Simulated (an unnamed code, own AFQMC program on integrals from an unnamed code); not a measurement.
# SiO (triplet): quantum Monte Carlo beside coupled cluster at distance Si1–O2 = 1.563 Å, 6-31G

Aim: compute SiO (triplet) with auxiliary-field quantum Monte Carlo on the same integrals as coupled cluster, and set the energies side by side.

The runs use the unnamed code, Gaussian basis, and an in-house AFQMC program on its integrals; all values are calculated; 6-31G, frozen cores.

The runs, in order: Full CI; PBE (unrestricted); r2SCAN (unrestricted); PBE0 (unrestricted); B3LYP (unrestricted); wB97M-V (unrestricted); B2PLYP (unrestricted); CCSD(T) on ROHF; Full CI; Full CI (quintet); CCSDT(Q) on ROHF; CCSDTQ on ROHF; Phaseless AFQMC, CISD trial on ROHF; Phaseless AFQMC, CID trial on ROHF; CCSD(T) on UHF; Full CI; CCSDT(Q) on UHF; CCSDTQ on UHF; Phaseless AFQMC, CISD trial on UHF; Phaseless AFQMC, first-order trial on UHF; Phaseless AFQMC, CID trial on UHF.

9 further runs of the same task are left out: 1 for a known fault of the program, 8 that didn't finish. Runs told in other sessions of the task aren't counted.

## 1. The geometry

The geometry derives from a PBE0/def2-TZVP stationary point (not a proven minimum). One bond is set to the value named and the two fragments are kept rigid.

2 atoms, charge 0, spin multiplicity 3.

Atoms are counted from 1 here; the program's logs count them from 0.

Bond lengths: Si1–O2 1.563 Å.

Coordinates:

```xyz
2

Si    0.00000    0.00000    0.00000
O     0.00000    0.00000    1.56300
```

## 2. Full CI

Contents of in.yaml:

```yaml
crystal:
  periodic: [false, false, false]
  atoms:
    - {symbol: Si, position_ang: [0.000000, 0.000000, 0.000000]}
    - {symbol: O, position_ang: [0.000000, 0.000000, 1.563000]}
basis:
  gaussian: {orbitals: 6-31G}
magnetization: {spin_polarized: false, initial_magnetization: 2}
correlation: {method: fci, electrons: outside_noble_gas}
```

On the command line:

```console
$ dft run in.yaml --threads 1 --pin off --events-out ev --progress --plain --max-ram 24576MiB --backend cuda --devices 0, --max-vram 18GiB
```

The log of the run, shortened:

```text
Functional definition: HF
  name "HF"
  cite "Fock, Z. Phys. 61, 126 (1930) doi:10.1007/BF01340294"
  parent pbe
[...]
392 factors; integrals over basis functions are off by at most 5.3e-8 eV
[...]
mean field -9894.29946841 eV, -363.6087988669 hartree, gradient 2.0e-6 eV, S^2 2.000000; 17 other end points of the search recorded, 0 dependent functions left out
[...]
determinant -9894.29946841 eV, -363.6087988669 hartree, with singles and doubles -9897.80183641 eV, -363.7375085172 hartree
determinant -9893.52317851 eV, -363.5802707394 hartree, with singles and doubles -9898.15402145 eV, -363.7504510786 hartree
determinant -9894.29946841 eV, -363.6087988669 hartree, with singles and doubles -9897.82588585 eV, -363.7383923176 hartree
determinant -9893.52317851 eV, -363.5802707394 hartree, with singles and doubles -9898.17354770 eV, -363.7511686551 hartree
6 core orbitals not correlated: weight in the atoms' cores, before any rotation towards them, 1.000 or more for the frozen orbitals, at most 0.000 for the correlated occupied ones
reference -9894.29946841 eV, -363.6087988669 hartree; 6, 4 occupied and 10, 12 virtual orbitals, 392 factors
state -9898.40210978 eV, -363.7595681565 hartree
6 core orbitals not correlated: weight in the atoms' cores, before any rotation towards them, 1.000 or more for the frozen orbitals, at most 0.000 for the correlated occupied ones
state -9898.40253756 eV, -363.7595838770 hartree
Total energy: -9898.40253756 eV, -363.7595838770 hartree
```

It took 49 s on 1 × NVIDIA H100 80GB HBM3 with 1 thread of AMD EPYC 7R13 (Zen 3), shared host; peak host memory 0.79 GiB.

From the report: 4,769,856 determinants, symmetry B1.

## 3. PBE (unrestricted)

Contents of in.yaml:

```yaml
crystal:
  periodic: [false, false, false]
  atoms:
    - {symbol: Si, position_ang: [0.000000, 0.000000, 0.000000]}
    - {symbol: O, position_ang: [0.000000, 0.000000, 1.563000]}
basis:
  gaussian: {orbitals: 6-31G}
magnetization: {spin_polarized: true, initial_magnetization: 2}
hamiltonian: {xc: {name: PBE}}
output: {orbitals: {seedname: orbitals}}
```

On the command line:

```console
$ dft run in.yaml --threads 1 --pin off --events-out ev --progress --plain --max-ram 8192MiB --backend cpu
```

The log of the run, shortened:

```text
Functional definition: PBE
  name "PBE"
  cite "Perdew, Burke & Ernzerhof, Phys. Rev. Lett. 77, 3865 (1996) doi:10.1103/PhysRevLett.77.3865"
  parent pbe
[...]
216 factors; integrals over basis functions are off by at most 1.3e-4 eV
[...]
mean field -9912.60826689 eV, -364.2816348008 hartree, gradient 9.3e-6 eV, S^2 2.003107; 11 other end points of the search recorded, 0 dependent functions left out
reference -9912.60829387 eV, -364.2816357926 hartree; 12, 10 occupied and 10, 12 virtual orbitals, 216 factors
Total energy: -9912.60829387 eV, -364.2816357926 hartree
```

It took 1.3 s on 1 thread of AMD EPYC 7R13 (Zen 3), shared host; peak memory 0.72 GiB.

From the report: ⟨S²⟩ of the determinant 2.003 (pure triplet: 2.00).

## 4. r2SCAN (unrestricted)

Edit in.yaml of step 3 so:

```diff
@@ -8,3 +8,2 @@
 magnetization: {spin_polarized: true, initial_magnetization: 2}
-hamiltonian: {xc: {name: PBE}}
-output: {orbitals: {seedname: orbitals}}
+hamiltonian: {xc: {name: r2SCAN}}
```

Same command.

The log of the run, shortened:

```text
Functional definition: r2SCAN
  name "r2SCAN"
  cite "Furness, Kaplan, Ning, Perdew & Sun, J. Phys. Chem. Lett. 11, 8208 (2020) doi:10.1021/acs.jpclett.0c02405"
  cite "Furness, Kaplan, Ning, Perdew & Sun, J. Phys. Chem. Lett. 11, 9248 (2020) doi:10.1021/acs.jpclett.0c03077"
  parent r2scan
[...]
216 factors; integrals over basis functions are off by at most 1.3e-4 eV
[...]
mean field -9916.84680743 eV, -364.4373982930 hartree, gradient 8.7e-6 eV, S^2 2.005709; 12 other end points of the search recorded, 0 dependent functions left out
reference -9916.84681703 eV, -364.4373986457 hartree; 12, 10 occupied and 10, 12 virtual orbitals, 216 factors
Total energy: -9916.84681703 eV, -364.4373986457 hartree
```

Run time: 2.4 s. Hardware: 1 thread of AMD EPYC 7R13 (Zen 3), shared host; peak memory 0.72 GiB.

From the report: ⟨S²⟩ of the determinant 2.006 (pure triplet: 2.00).

## 5. PBE0 (unrestricted)

Edit in.yaml of step 4 so:

```diff
@@ -8,2 +8,3 @@
 magnetization: {spin_polarized: true, initial_magnetization: 2}
-hamiltonian: {xc: {name: r2SCAN}}
+hamiltonian: {xc: {name: PBE0}}
+output: {orbitals: {seedname: orbitals}}
```

Same command.

The log of the run, shortened:

```text
Functional definition: PBE0
  name "PBE0"
  cite "Adamo & Barone, J. Chem. Phys. 110, 6158 (1999) doi:10.1063/1.478522"
  cite "Perdew, Burke & Ernzerhof, Phys. Rev. Lett. 77, 3865 (1996) doi:10.1103/PhysRevLett.77.3865"
  parent pbe
[...]
216 factors; integrals over basis functions are off by at most 1.3e-4 eV
[...]
mean field -9912.91331472 eV, -364.2928451020 hartree, gradient 7.4e-6 eV, S^2 2.006425; 2 other end points of the search recorded, 0 dependent functions left out
reference -9912.91333508 eV, -364.2928458504 hartree; 12, 10 occupied and 10, 12 virtual orbitals, 216 factors
Total energy: -9912.91333508 eV, -364.2928458504 hartree
```

Wall time 0.66 s (1 thread of AMD EPYC 7R13 (Zen 3), shared host); peak memory 0.72 GiB.

From the report: ⟨S²⟩ of the determinant 2.006 (pure triplet: 2.00).

## 6. B3LYP (unrestricted)

Edit in.yaml of step 5 so:

```diff
@@ -8,3 +8,2 @@
 magnetization: {spin_polarized: true, initial_magnetization: 2}
-hamiltonian: {xc: {name: PBE0}}
-output: {orbitals: {seedname: orbitals}}
+hamiltonian: {xc: {name: B3LYP}}
```

The command is unchanged.

The log of the run, shortened:

```text
Functional definition: B3LYP
  name "B3LYP"
  cite "Stephens, Devlin, Chabalowski & Frisch, J. Phys. Chem. 98, 11623 (1994) doi:10.1021/j100096a001"
  cite "Becke, Phys. Rev. A 38, 3098 (1988) doi:10.1103/PhysRevA.38.3098"
  cite "Lee, Yang & Parr, Phys. Rev. B 37, 785 (1988) doi:10.1103/PhysRevB.37.785"
  cite "Vosko, Wilk & Nusair, Can. J. Phys. 58, 1200 (1980) doi:10.1139/p80-159"
[...]
216 factors; integrals over basis functions are off by at most 1.3e-4 eV
[...]
mean field -9918.98148676 eV, -364.5158463112 hartree, gradient 2.1e-6 eV, S^2 2.004945; 3 other end points of the search recorded, 0 dependent functions left out
reference -9918.98165201 eV, -364.5158523842 hartree; 12, 10 occupied and 10, 12 virtual orbitals, 216 factors
Total energy: -9918.98165201 eV, -364.5158523842 hartree
```

It took 0.85 s on 1 thread of AMD EPYC 7R13 (Zen 3), shared host; peak memory 0.72 GiB.

From the report: ⟨S²⟩ of the determinant 2.005 (pure triplet: 2.00).

## 7. wB97M-V (unrestricted)

Edit in.yaml of step 6 so:

```diff
@@ -8,2 +8,3 @@
 magnetization: {spin_polarized: true, initial_magnetization: 2}
-hamiltonian: {xc: {name: B3LYP}}
+hamiltonian: {xc: {name: wB97M-V}}
+output: {orbitals: {seedname: orbitals}}
```

The command is unchanged.

The log of the run, shortened:

```text
Functional definition: wB97M-V
  name "wB97M-V"
  cite "Mardirossian & Head-Gordon, J. Chem. Phys. 144, 214110 (2016) doi:10.1063/1.4952647"
  cite "Becke, J. Chem. Phys. 107, 8554 (1997) doi:10.1063/1.475007"
  cite "Vydrov & Van Voorhis, J. Chem. Phys. 133, 244103 (2010) doi:10.1063/1.3521275"
  # Of w^i u^j: cxij and so on, Table III.
[...]
  gx(w, u) = 1 - cx + cx01*u + cx10*w
[...]
216 factors; integrals over basis functions are off by at most 1.3e-4 eV
103 factors; integrals over basis functions are off by at most 3.0e-6 eV
[...]
mean field -9917.31703115 eV, -364.4546786957 hartree, gradient 5.6e-6 eV, S^2 2.006576; 2 other end points of the search recorded, 0 dependent functions left out
reference -9917.31705856 eV, -364.4546797031 hartree; 12, 10 occupied and 10, 12 virtual orbitals, 216 factors
Total energy: -9917.31705856 eV, -364.4546797031 hartree
```

Run time: 2.9 s. Hardware: 1 thread of AMD EPYC 7R13 (Zen 3), shared host; peak memory 0.72 GiB.

From the report: ⟨S²⟩ of the determinant 2.007 (pure triplet: 2.00).

## 8. B2PLYP (unrestricted)

Edit in.yaml of step 7 so:

```diff
@@ -8,3 +8,3 @@
 magnetization: {spin_polarized: true, initial_magnetization: 2}
-hamiltonian: {xc: {name: wB97M-V}}
-output: {orbitals: {seedname: orbitals}}
+hamiltonian: {xc: {name: B2PLYP}}
+correlation: {electrons: outside_noble_gas}
```

The command is unchanged.

The log of the run, shortened:

```text
Functional definition: B2PLYP
  name "B2PLYP"
  cite "Grimme, J. Chem. Phys. 124, 034108 (2006) doi:10.1063/1.2148954"
  cite "Becke, Phys. Rev. A 38, 3098 (1988) doi:10.1103/PhysRevA.38.3098"
  cite "Lee, Yang & Parr, Phys. Rev. B 37, 785 (1988) doi:10.1103/PhysRevB.37.785"
[...]
216 factors; integrals over basis functions are off by at most 1.3e-4 eV
[...]
mean field -9911.26551583 eV, -364.2322896095 hartree, gradient 1.8e-6 eV, S^2 2.005292; 7 other end points of the search recorded, 0 dependent functions left out
6 core orbitals not correlated: weight in the atoms' cores, before any rotation towards them, 1.000 or more for the frozen orbitals, at most 0.000 for the correlated occupied ones
reference -9911.26562100 eV, -364.2322934748 hartree; 6, 4 occupied and 10, 12 virtual orbitals, 216 factors
second order -3.88935795 eV of doubles, -0.00000000 eV of singles
Total energy: -9912.31574765 eV, -364.2708849173 hartree
```

It took 2 s on 1 thread of AMD EPYC 7R13 (Zen 3), shared host; peak memory 0.72 GiB.

From the report: ⟨S²⟩ of the determinant 2.005 (pure triplet: 2.00).

## 9. CCSD(T) on ROHF

Contents of in.yaml:

```yaml
crystal:
  periodic: [false, false, false]
  atoms:
    - {symbol: Si, position_ang: [0.000000, 0.000000, 0.000000]}
    - {symbol: O, position_ang: [0.000000, 0.000000, 1.563000]}
basis:
  gaussian: {orbitals: 6-31G}
magnetization: {spin_polarized: false, initial_magnetization: 2}
correlation: {method: ccsd_t, electrons: outside_noble_gas, hamiltonian_folder: ham}
```

On the command line:

```console
$ dft run in.yaml --threads 1 --pin off --events-out ev --progress --plain --max-ram 24576MiB --backend cuda --devices 0, --max-vram 18GiB
```

The log of the run, shortened:

```text
Functional definition: HF
  name "HF"
  cite "Fock, Z. Phys. 61, 126 (1930) doi:10.1007/BF01340294"
  parent pbe
[...]
216 factors; integrals over basis functions are off by at most 1.3e-4 eV
[...]
mean field -9894.29932807 eV, -363.6087937097 hartree, gradient 1.2e-6 eV, S^2 2.000000; 17 other end points of the search recorded, 0 dependent functions left out
[...]
6 core orbitals not correlated: weight in the atoms' cores, before any rotation towards them, 1.000 or more for the frozen orbitals, at most 0.000 for the correlated occupied ones
reference -9893.52301758 eV, -363.5802648252 hartree; 6, 4 occupied and 10, 12 virtual orbitals, 216 factors
second order -3.68833903 eV of doubles, -0.08378761 eV of singles
cycle   1  -4.65032827 eV  change    2.8e-8 eV  update   2.4e-6
perturbative correction -0.14256932 eV, -0.0052393258 hartree
Total energy: -9898.31591517 eV, -363.7564005629 hartree
```

Wall time 29 s (1 × NVIDIA H100 80GB HBM3 with 1 thread of AMD EPYC 7R13 (Zen 3), shared host); peak host memory 0.79 GiB.

From the report: correlation -4.7929 eV; T1 0.103; largest double amplitude 0.15.

This run also writes the integrals to the folder ham.

## 10. Full CI

Contents of in.yaml:

```yaml
hamiltonian:
  integrals:
    folder: ../ham
correlation: {method: fci}
```

Launched as before.

The log of the run:

```text
Functional definition: HF
  name "HF"
  cite "Fock, Z. Phys. 61, 126 (1930) doi:10.1007/BF01340294"
  parent pbe
  exchange = exact_x
  correlation = 0
reference -9893.52301758 eV, -363.5802648252 hartree; 6, 4 occupied and 10, 12 virtual orbitals, 216 factors
state -9898.40232425 eV, -363.7595760382 hartree
Total energy: -9898.40232425 eV, -363.7595760382 hartree
```

Wall time 22 s (1 × NVIDIA H100 80GB HBM3 with 1 thread of AMD EPYC 7R13 (Zen 3), shared host); peak host memory 0.73 GiB.

From the report: 3,644,032 determinants.

## 11. Full CI (quintet)

Contents of in.yaml:

```yaml
crystal:
  periodic: [false, false, false]
  atoms:
    - {symbol: Si, position_ang: [0.000000, 0.000000, 0.000000]}
    - {symbol: O, position_ang: [0.000000, 0.000000, 1.563000]}
basis:
  gaussian: {orbitals: 6-31G}
magnetization: {spin_polarized: false, initial_magnetization: 4}
correlation: {method: fci, electrons: outside_noble_gas}
```

Launched as before.

The log of the run, shortened:

```text
Functional definition: HF
  name "HF"
  cite "Fock, Z. Phys. 61, 126 (1930) doi:10.1007/BF01340294"
  parent pbe
[...]
393 factors; integrals over basis functions are off by at most 5.3e-8 eV
[...]
mean field -9891.87016037 eV, -363.5195234430 hartree, gradient 1.2e-6 eV, S^2 6.000000; 5 other end points of the search recorded, 0 dependent functions left out
[...]
determinant -9889.03814584 eV, -363.4154488289 hartree, with singles and doubles -9891.37427646 eV, -363.5013000456 hartree
6 core orbitals not correlated: weight in the atoms' cores, before any rotation towards them, 1.000 or more for the frozen orbitals, at most 0.000 for the correlated occupied ones
reference -9891.87016037 eV, -363.5195234430 hartree; 7, 3 occupied and 9, 13 virtual orbitals, 393 factors
state -9894.84739126 eV, -363.6289346604 hartree
Total energy: -9894.84739126 eV, -363.6289346604 hartree
```

It took 22 s on 1 × NVIDIA H100 80GB HBM3 with 1 thread of AMD EPYC 7R13 (Zen 3), shared host; peak host memory 0.78 GiB.

From the report: 1,601,600 determinants, symmetry B1.

## 12. CCSDT(Q) on ROHF

Contents of in.yaml:

```yaml
crystal:
  periodic: [false, false, false]
  atoms:
    - {symbol: Si, position_ang: [0.000000, 0.000000, 0.000000]}
    - {symbol: O, position_ang: [0.000000, 0.000000, 1.563000]}
basis:
  gaussian: {orbitals: 6-31G}
magnetization: {spin_polarized: false, initial_magnetization: 2}
correlation: {method: ccsdt_q, electrons: outside_noble_gas}
```

The command is unchanged.

The log of the run, shortened:

```text
Functional definition: HF
  name "HF"
  cite "Fock, Z. Phys. 61, 126 (1930) doi:10.1007/BF01340294"
  parent pbe
[...]
392 factors; integrals over basis functions are off by at most 5.3e-8 eV
[...]
mean field -9894.29946841 eV, -363.6087988669 hartree, gradient 2.0e-6 eV, S^2 2.000000; 17 other end points of the search recorded, 0 dependent functions left out
[...]
reference -9893.52317851 eV, -363.5802707394 hartree; 6, 4 occupied and 10, 12 virtual orbitals, 392 factors
second order -3.68839485 eV of doubles, -0.08378714 eV of singles
cycle   1  -3.82272127 eV  change   -4.9e-2 eV  update   1.3e-1
[...]
cycle  23  -4.84937910 eV  change   -1.4e-7 eV  update   6.3e-7
perturbative correction -0.04408938 eV, -0.0016202550 hartree
Total energy: -9898.41664699 eV, -363.7601023892 hartree
```

Wall time 32 s (1 × NVIDIA H100 80GB HBM3 with 1 thread of AMD EPYC 7R13 (Zen 3), shared host); peak host memory 0.81 GiB.

From the report: correlation -4.8935 eV; T1 0.108; largest double amplitude 0.18.

## 13. CCSDTQ on ROHF

Edit in.yaml of step 12 so:

```diff
@@ -8,2 +8,2 @@
 magnetization: {spin_polarized: false, initial_magnetization: 2}
-correlation: {method: ccsdt_q, electrons: outside_noble_gas}
+correlation: {method: ccsdtq, electrons: outside_noble_gas}
```

Launched as before.

The log of the run, shortened:

```text
Functional definition: HF
  name "HF"
  cite "Fock, Z. Phys. 61, 126 (1930) doi:10.1007/BF01340294"
  parent pbe
[...]
392 factors; integrals over basis functions are off by at most 5.3e-8 eV
[...]
mean field -9894.29946841 eV, -363.6087988669 hartree, gradient 2.0e-6 eV, S^2 2.000000; 17 other end points of the search recorded, 0 dependent functions left out
[...]
6 core orbitals not correlated: weight in the atoms' cores, before any rotation towards them, 1.000 or more for the frozen orbitals, at most 0.000 for the correlated occupied ones
reference -9893.52317851 eV, -363.5802707394 hartree; 6, 4 occupied and 10, 12 virtual orbitals, 392 factors
second order -3.68839485 eV of doubles, -0.08378714 eV of singles
cycle   1  -3.82272127 eV  change   -4.9e-2 eV  update   1.3e-1
[...]
cycle  25  -4.87832413 eV  change   -4.2e-7 eV  update   1.2e-6
Total energy: -9898.40150264 eV, -363.7595458447 hartree
```

Wall time 64 s (1 × NVIDIA H100 80GB HBM3 with 1 thread of AMD EPYC 7R13 (Zen 3), shared host); peak host memory 0.87 GiB.

From the report: correlation -4.8783 eV; T1 0.109; largest double amplitude 0.18.

## 14. Phaseless AFQMC, CISD trial on ROHF

It reads the integrals that the CCSD(T) run on this determinant wrote.

On the command line:

```console
$ afqmc ham --method phaseless --trial cisd --walkers 4000 --populations 20 --least-time 60 --time-step 0.005 --steps-per-block 50 --equilibration-blocks 28 --max-blocks 4000 --target-error 0.00019 --factor-cut 1e-05 --start spin_pure --seed 3706 --release-times 0.24,0.51,0.99,1.62,2.4 --release-step 0.03 --release-every 3 --taylor-order 6
```

The log of the run:

```text
orbitals 16  electrons 6 4  factors 86 of 216
reference energy -363.58026483 Eh
CCSD correlation -0.17089660 Eh in 16 cycles, weight of the determinant in the CISD state 0.7207
energy of the start -363.751153 Eh
 block  time / (1/Eh)  mean weight  energy / Eh
     1     0.250  0.9999  -363.750017
     2     0.500  1.0001  -363.751590
     3     0.750  0.9999  -363.752728
     4     1.000  1.0000  -363.753919
     5     1.250  1.0000  -363.755713
     6     1.500  1.0000  -363.755237
     7     1.750  1.0003  -363.756258
     8     2.000  1.0000  -363.757368
     9     2.250  1.0001  -363.757013
    10     2.500  1.0000  -363.756564
    19     4.750  0.9997  -363.757220
    28     7.000  0.9999  -363.757014
    37     9.250  1.0000  -363.756691
    46    11.500  1.0000  -363.754886
    55    13.750  1.0003  -363.759218
    64    16.000  0.9999  -363.757000
    73    18.250  1.0002  -363.755148
    82    20.500  1.0000  -363.758642
    91    22.750  1.0000  -363.759206
   100    25.000  0.9998  -363.756697
   109    27.250  1.0000  -363.759867
   118    29.500  1.0000  -363.757497
   127    31.750  0.9999  -363.755903
   136    34.000  1.0003  -363.756727
   145    36.250  0.9999  -363.757382
   154    38.500  1.0000  -363.756838
   163    40.750  0.9998  -363.758254
   172    43.000  1.0000  -363.757567
   181    45.250  1.0001  -363.756910
   190    47.500  0.9997  -363.756571
   199    49.750  1.0002  -363.755862
   208    52.000  0.9999  -363.755808
   217    54.250  1.0001  -363.761004
   226    56.500  0.9999  -363.756193
   235    58.750  1.0000  -363.756191
   244    61.000  1.0001  -363.756661
   253    63.250  1.0001  -363.756397
   262    65.500  1.0002  -363.756660
   271    67.750  1.0002  -363.757089
   280    70.000  1.0000  -363.756912
   289    72.250  1.0001  -363.755939
   298    74.500  1.0004  -363.757269
   307    76.750  1.0001  -363.756842
   316    79.000  1.0002  -363.754551
   325    81.250  1.0001  -363.756469
   334    83.500  1.0002  -363.755765
   343    85.750  0.9999  -363.755925
   352    88.000  1.0000  -363.755879
   361    90.250  1.0002  -363.757863
   370    92.500  1.0002  -363.758225
error from the spread of 20 populations
released: time / (1/Eh)  energy / Eh  error  mean overlap
  0.24  -363.756754  0.000317  0.9995
  0.51  -363.756586  0.001183  0.9996
  0.99  -363.757611  0.000110  1.0002
  1.62  -363.758461  0.000278  1.0002
  2.40  -363.760264  0.001305  1.0008
energy -363.756859 +/- 0.000113 Eh
```

Hardware: 1 × NVIDIA H100 80GB HBM3 with 2 threads of AMD EPYC 7R13 (Zen 3), shared host.

Energy -9898.3284 ± 0.0031 eV. Caveats: constraint bias not in the error.

(Continued in part 2 of 2.)
